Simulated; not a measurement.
According to PBE (plane waves, PAW), AlNi in the CsCl type structure (Pm-3m) relaxes to a = 2.893 Å. Against the elements it lies at -0.65 eV/atom, with no fitted shifts.

Electronic character: metallic (no gap). The magnetic state found is non-magnetic (starting moments vanished).

An equation-of-state fit gives a bulk modulus of 159 GPa.

Measured, for comparison: a (Å) 2.882 [static lattice; 0 K; as given in H. Levämäki, M. P. J. Punkkinen, K. Kokko et al., Physical Review B (2014), arXiv:1402.3671] against 2.893; B₀ (GPa) 156 [room temperature; as given in arXiv:1910.09660] against 159; ΔH_f (eV/atom) -0.64 [room temperature; 298 K; as given in Amanda Wang, Ryan Kingsbury, Matthew McDermott et al., Scientific Reports (2021), doi:10.1038/s41598-021-94550-5] against -0.65. The calculation is for a static lattice.

The PBE relaxation kept the symmetry of its start. The workflow began spin-polarised and lost its moments. The references are the lowest solids computed at this level, not always the standard phases.

Potentials: the later of the program's two PAW sets.
